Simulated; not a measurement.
# The magnesium atom (singlet): density functionals in 6-31G, part 2 of 2

Gaussian basis; 6-31G, all electrons in the functionals, frozen cores in the correlation of double hybrids and RPA. Earlier steps stand in the parts before.

## 11. r2SCAN0 (restricted)

File in.yaml:

```yaml
crystal:
  periodic: [false, false, false]
  atoms:
    - {symbol: Mg, position_ang: [0.000000, 0.000000, 0.000000]}
basis:
  gaussian: {orbitals: 6-31G}
hamiltonian: {xc: {name: r2SCAN0}}
```

On the command line:

```
$ dft run in.yaml --threads 1 --pin off --events-out ev --progress --plain --max-ram 3916MiB
```

Standard output, cut to the lines that bear on the results:

```text
Functional definition: r2SCAN0
  name "r2SCAN0"
  cite "Bursch, Neugebauer, Ehlert & Grimme, J. Chem. Phys. 156, 134105 (2022) doi:10.1063/5.0086040"
  cite "Furness, Kaplan, Ning, Perdew & Sun, J. Phys. Chem. Lett. 11, 8208 (2020) doi:10.1021/acs.jpclett.0c02405"
  cite "Furness, Kaplan, Ning, Perdew & Sun, J. Phys. Chem. Lett. 11, 9248 (2020) doi:10.1021/acs.jpclett.0c03077"
  parent r2scan
[...]
53 factors; integrals over basis functions are off by at most 4.3e-5 eV
[...]
mean field -5442.74121385 eV, -200.0170503863 hartree, gradient 2.3e-5 eV, S^2 0.000000; 0 other end points of the search recorded, 0 dependent functions left out
reference -5442.74121993 eV, -200.0170506097 hartree; 6, 6 occupied and 7, 7 virtual orbitals, 53 factors
Total energy: -5442.74121993 eV, -200.0170506097 hartree
```

Run time: 0.8 s. Hardware: 1 thread of Intel Xeon, shared host.

## 12. BHLYP (restricted)

in.yaml, as its differences from that of step 11:

```diff
@@ -6,2 +6,2 @@
   gaussian: {orbitals: 6-31G}
-hamiltonian: {xc: {name: r2SCAN0}}
+hamiltonian: {xc: {name: BHLYP}}
```

Launched as before.

Standard output:

```text
Functional definition: BHLYP
  name "BHLYP"
  cite "Becke, J. Chem. Phys. 98, 1372 (1993) doi:10.1063/1.464304"
  cite "Becke, Phys. Rev. A 38, 3098 (1988) doi:10.1103/PhysRevA.38.3098"
  cite "Lee, Yang & Parr, Phys. Rev. B 37, 785 (1988) doi:10.1103/PhysRevB.37.785"
  parameter a = 0.5
  exchange = (1 - a)*b88_x + a*exact_x
  correlation = lyp_c
53 factors; integrals over basis functions are off by at most 4.3e-5 eV
mean field evaluation 1: about -5443.8752 eV, gradient 1.4e-1 eV
mean field evaluation 2: about -5443.8752 eV, gradient 1.3e-1 eV
mean field evaluation 4: about -5443.8754 eV, gradient 1.1e-3 eV
mean field evaluation 8: about -5443.8754 eV, gradient 2.2e-5 eV
mean field -5443.87539362 eV, -200.0587307242 hartree, gradient 2.2e-5 eV, S^2 0.000000; 0 other end points of the search recorded, 0 dependent functions left out
reference -5443.87549128 eV, -200.0587343132 hartree; 6, 6 occupied and 7, 7 virtual orbitals, 53 factors
Total energy: -5443.87549128 eV, -200.0587343132 hartree
```

It took 0.42 s on 1 thread of Intel Xeon, shared host.

## 13. CAM-B3LYP (restricted)

in.yaml, as its differences from that of step 12:

```diff
@@ -6,2 +6,2 @@
   gaussian: {orbitals: 6-31G}
-hamiltonian: {xc: {name: BHLYP}}
+hamiltonian: {xc: {name: CAM-B3LYP}}
```

Launched as before.

Standard output, cut to the lines that bear on the results:

```text
Functional definition: CAM-B3LYP
  name "CAM-B3LYP"
  cite "Yanai, Tew & Handy, Chem. Phys. Lett. 393, 51 (2004) doi:10.1016/j.cplett.2004.06.011"
  cite "Iikura, Tsuneda, Yanai & Hirao, J. Chem. Phys. 115, 3540 (2001) doi:10.1063/1.1383587"
  cite "Becke, Phys. Rev. A 38, 3098 (1988) doi:10.1103/PhysRevA.38.3098"
  cite "Lee, Yang & Parr, Phys. Rev. B 37, 785 (1988) doi:10.1103/PhysRevB.37.785"
  cite "Vosko, Wilk & Nusair, Can. J. Phys. 58, 1200 (1980) doi:10.1139/p80-159"
[...]
  # Exact exchange under (alpha + beta erf(omega r))/r, Becke's under what is left of 1/r.
[...]
53 factors; integrals over basis functions are off by at most 4.3e-5 eV
32 factors; integrals over basis functions are off by at most 3.3e-5 eV
[...]
mean field -5443.76590997 eV, -200.0547072743 hartree, gradient 6.2e-5 eV, S^2 0.000000; 0 other end points of the search recorded, 0 dependent functions left out
reference -5443.76598087 eV, -200.0547098800 hartree; 6, 6 occupied and 7, 7 virtual orbitals, 53 factors
Total energy: -5443.76598087 eV, -200.0547098800 hartree
```

It took 0.41 s on 1 thread of Intel Xeon, shared host.

## 14. wB97X-V (restricted)

in.yaml, as its differences from that of step 13:

```diff
@@ -6,2 +6,2 @@
   gaussian: {orbitals: 6-31G}
-hamiltonian: {xc: {name: CAM-B3LYP}}
+hamiltonian: {xc: {name: wB97X-V}}
```

Same command.

Standard output, cut to the lines that bear on the results:

```text
Functional definition: wB97X-V
  name "wB97X-V"
  cite "Mardirossian & Head-Gordon, Phys. Chem. Chem. Phys. 16, 9904 (2014) doi:10.1039/C3CP54374A"
  cite "Becke, J. Chem. Phys. 107, 8554 (1997) doi:10.1063/1.475007"
  cite "Vydrov & Van Voorhis, J. Chem. Phys. 133, 244103 (2010) doi:10.1063/1.3521275"
[...]
      + integral(e_c_pw_opposite_spin*poly(b97_u_opposite, cos0, cos1)) + vv10(b, c)
53 factors; integrals over basis functions are off by at most 4.3e-5 eV
32 factors; integrals over basis functions are off by at most 1.6e-5 eV
[...]
mean field -5442.67824056 eV, -200.0147361608 hartree, gradient 1.6e-6 eV, S^2 0.000000; 0 other end points of the search recorded, 0 dependent functions left out
reference -5442.67823942 eV, -200.0147361189 hartree; 6, 6 occupied and 7, 7 virtual orbitals, 53 factors
Total energy: -5442.67823942 eV, -200.0147361189 hartree
```

It took 1.4 s on 1 thread of Intel Xeon, shared host.

## 15. wB97M-V (restricted)

in.yaml, as its differences from that of step 14:

```diff
@@ -6,2 +6,3 @@
   gaussian: {orbitals: 6-31G}
-hamiltonian: {xc: {name: wB97X-V}}
+hamiltonian: {xc: {name: wB97M-V}}
+output: {orbitals: {seedname: orbitals}}
```

Launched as before.

Standard output, cut to the lines that bear on the results:

```text
Functional definition: wB97M-V
  name "wB97M-V"
  cite "Mardirossian & Head-Gordon, J. Chem. Phys. 144, 214110 (2016) doi:10.1063/1.4952647"
  cite "Becke, J. Chem. Phys. 107, 8554 (1997) doi:10.1063/1.475007"
  cite "Vydrov & Van Voorhis, J. Chem. Phys. 133, 244103 (2010) doi:10.1063/1.3521275"
  # Of w^i u^j: cxij and so on, Table III.
[...]
  gx(w, u) = 1 - cx + cx01*u + cx10*w
  gss(w, u) = css00 + css04*u^4 + css10*w + css20*w^2 + css43*w^4*u^3
  gos(w, u) = cos00 + cos10*w + (cos20 + cos21*u)*w^2 + (cos60 + cos61*u)*w^6
[...]
      + integral(e_c_pw_mod_opposite_spin*gos(b97_w_opposite, b97_u_opposite)) + vv10(b, c)
53 factors; integrals over basis functions are off by at most 4.3e-5 eV
32 factors; integrals over basis functions are off by at most 1.6e-5 eV
[...]
mean field -5443.54965773 eV, -200.0467601510 hartree, gradient 5.4e-5 eV, S^2 0.000000; 0 other end points of the search recorded, 0 dependent functions left out
reference -5443.54968679 eV, -200.0467612191 hartree; 6, 6 occupied and 7, 7 virtual orbitals, 53 factors
Total energy: -5443.54968679 eV, -200.0467612191 hartree
```

Wall time 0.9 s (1 thread of Intel Xeon, shared host).

## 16. HSE06 (restricted)

File in.yaml:

```yaml
crystal:
  periodic: [false, false, false]
  atoms:
    - {symbol: Mg, position_ang: [0.000000, 0.000000, 0.000000]}
basis:
  gaussian: {orbitals: 6-31G}
hamiltonian: {xc: {name: HSE06}}
```

Same command.

Standard output, cut to the lines that bear on the results:

```text
Functional definition: HSE06
  name "HSE06"
  cite "Heyd, Scuseria & Ernzerhof, J. Chem. Phys. 118, 8207 (2003) doi:10.1063/1.1564060"
  cite "Krukau, Vydrov, Izmaylov & Scuseria, J. Chem. Phys. 125, 224106 (2006) doi:10.1063/1.2404663"
  cite "Heyd & Scuseria, J. Chem. Phys. 120, 7274 (2004) doi:10.1063/1.1668634"
  cite "Ernzerhof & Perdew, J. Chem. Phys. 109, 3313 (1998) doi:10.1063/1.476928"
  cite "Perdew, Burke & Ernzerhof, Phys. Rev. Lett. 77, 3865 (1996) doi:10.1103/PhysRevLett.77.3865"
  parent pbe
[...]
  # The whole range is PBE's own exchange, as in plane waves. The composition of these papers is wPBEh.
[...]
53 factors; integrals over basis functions are off by at most 4.3e-5 eV
19 factors; integrals over basis functions are off by at most 4.4e-5 eV
[...]
mean field -5440.70982791 eV, -199.9423983302 hartree, gradient 3.2e-6 eV, S^2 0.000000; 0 other end points of the search recorded, 0 dependent functions left out
reference -5440.70985191 eV, -199.9423992121 hartree; 6, 6 occupied and 7, 7 virtual orbitals, 53 factors
Total energy: -5440.70985191 eV, -199.9423992121 hartree
```

Wall time 0.49 s (1 thread of Intel Xeon, shared host).

## 17. B2PLYP (restricted)

in.yaml, as its differences from that of step 16:

```diff
@@ -6,2 +6,3 @@
   gaussian: {orbitals: 6-31G}
-hamiltonian: {xc: {name: HSE06}}
+hamiltonian: {xc: {name: B2PLYP}}
+correlation: {electrons: outside_noble_gas}
```

Launched as before.

Standard output, cut to the lines that bear on the results:

```text
Functional definition: B2PLYP
  name "B2PLYP"
  cite "Grimme, J. Chem. Phys. 124, 034108 (2006) doi:10.1063/1.2148954"
  cite "Becke, Phys. Rev. A 38, 3098 (1988) doi:10.1103/PhysRevA.38.3098"
  cite "Lee, Yang & Parr, Phys. Rev. B 37, 785 (1988) doi:10.1103/PhysRevB.37.785"
[...]
53 factors; integrals over basis functions are off by at most 4.3e-5 eV
[...]
mean field -5440.48779108 eV, -199.9342386270 hartree, gradient 1.2e-7 eV, S^2 0.000000; 0 other end points of the search recorded, 0 dependent functions left out
5 core orbitals not correlated: weight in the atoms' cores, before any rotation towards them, 1.000 or more for the frozen orbitals, at most 0.000 for the correlated occupied ones
reference -5440.48788157 eV, -199.9342419527 hartree; 1, 1 occupied and 7, 7 virtual orbitals, 53 factors
second order -0.68120329 eV of doubles, -0.00000000 eV of singles
Total energy: -5440.67180646 eV, -199.9410010677 hartree
```

Run time: 0.5 s. Hardware: 1 thread of Intel Xeon, shared host.

## 18. PBE-QIDH (restricted)

in.yaml, as its differences from that of step 17:

```diff
@@ -6,3 +6,3 @@
   gaussian: {orbitals: 6-31G}
-hamiltonian: {xc: {name: B2PLYP}}
+hamiltonian: {xc: {name: PBE-QIDH}}
 correlation: {electrons: outside_noble_gas}
```

Launched as before.

Standard output, cut to the lines that bear on the results:

```text
Functional definition: PBE-QIDH
  name "PBE-QIDH"
  cite "Brémond, Sancho-García, Pérez-Jiménez & Adamo, J. Chem. Phys. 141, 031101 (2014) doi:10.1063/1.4890314"
  cite "Perdew, Burke & Ernzerhof, Phys. Rev. Lett. 77, 3865 (1996) doi:10.1103/PhysRevLett.77.3865"
[...]
53 factors; integrals over basis functions are off by at most 4.3e-5 eV
[...]
mean field -5438.06309406 eV, -199.8451326551 hartree, gradient 7.7e-7 eV, S^2 0.000000; 0 other end points of the search recorded, 0 dependent functions left out
5 core orbitals not correlated: weight in the atoms' cores, before any rotation towards them, 1.000 or more for the frozen orbitals, at most 0.000 for the correlated occupied ones
reference -5438.06310125 eV, -199.8451329193 hartree; 1, 1 occupied and 7, 7 virtual orbitals, 53 factors
second order -0.60375556 eV of doubles, -0.00000000 eV of singles
Total energy: -5438.26435310 eV, -199.8525287884 hartree
```

Wall time 0.68 s (1 thread of Intel Xeon, shared host).

## 19. RPA-PBE

File in.yaml:

```yaml
crystal:
  periodic: [false, false, false]
  atoms:
    - {symbol: Mg, position_ang: [0.000000, 0.000000, 0.000000]}
basis:
  gaussian: {orbitals: 6-31G}
hamiltonian: {xc: {name: PBE}}
correlation: {method: rpa, electrons: outside_noble_gas}
```

The command is unchanged.

Standard output:

```text
Functional definition: PBE
  name "PBE"
  cite "Perdew, Burke & Ernzerhof, Phys. Rev. Lett. 77, 3865 (1996) doi:10.1103/PhysRevLett.77.3865"
  parent pbe
  parameter kappa = 0.804
  parameter beta = 0.06672455060314922
  exchange = pbe_x(kappa = kappa, mu = beta*pi^2/3)
  correlation = pbe_c(beta = beta)
53 factors; integrals over basis functions are off by at most 4.3e-5 eV
mean field evaluation 1: about -5440.3444 eV, gradient 7.1e-1 eV
mean field evaluation 2: about -5440.3441 eV, gradient 7.1e-1 eV
mean field evaluation 4: about -5440.3452 eV, gradient 5.2e-3 eV
mean field evaluation 8: about -5440.3452 eV, gradient 7.1e-8 eV
mean field -5440.34520114 eV, -199.9289985433 hartree, gradient 5.1e-7 eV, S^2 0.000000; 0 other end points of the search recorded, 0 dependent functions left out
5 core orbitals not correlated: weight in the atoms' cores, before any rotation towards them, 1.000 or more for the frozen orbitals, at most 0.000 for the correlated occupied ones
reference -5431.19363540 eV, -199.5926847059 hartree; 1, 1 occupied and 7, 7 virtual orbitals, 53 factors
Total energy: -5432.58790642 eV, -199.6439232205 hartree
```

Wall time 0.54 s (1 thread of Intel Xeon, shared host).

## 20. Side by side

| functional | energy (eV) | ⟨S²⟩ | time |
| --- | --- | --- | --- |
| SPW92 | -5417.8846 | 0.000 | 0.32 s |
| PBE | -5440.3452 | 0.000 | 0.41 s |
| BLYP | -5444.0092 | 0.000 | 0.29 s |
| revPBE | -5442.5592 | 0.000 | 0.38 s |
| r2SCAN | -5442.8300 | 0.000 | 0.63 s |
| B97M-V | -5442.5227 | 0.000 | 0.78 s |
| PBE0 | -5440.8589 | 0.000 | 0.34 s |
| B3LYP | -5444.3981 | 0.000 | 0.28 s |
| r2SCANh | -5442.7940 | 0.000 | 0.63 s |
| r2SCAN0 | -5442.7412 | 0.000 | 0.8 s |
| BHLYP | -5443.8755 | 0.000 | 0.42 s |
| CAM-B3LYP | -5443.7660 | 0.000 | 0.41 s |
| wB97X-V | -5442.6782 | 0.000 | 1.4 s |
| wB97M-V | -5443.5497 | 0.000 | 0.9 s |
| HSE06 | -5440.7099 | 0.000 | 0.49 s |
| B2PLYP | -5440.6718 | 0.000 | 0.5 s |
| PBE-QIDH | -5438.2644 | 0.000 | 0.68 s |
| RPA-PBE | -5432.5879 | 0.000 | 0.54 s |

Orbital levels of the runs that wrote orbitals: PBE HOMO -4.71, LUMO -1.31 eV; PBE0 HOMO -5.43, LUMO -0.75 eV; wB97M-V HOMO -7.13, LUMO 0.76 eV.

## 21. Outcome

The summary covers parts 1 to 2.

```
                quantity                        value
spread of total energies                      26.5 eV
       quickest, slowest  B3LYP 0.28 s, wB97X-V 1.4 s
```

What this shows: Total energies of different functionals can't be ranked; only differences within one functional count. These atomic energies are the zero for atomisation energies at the same level.
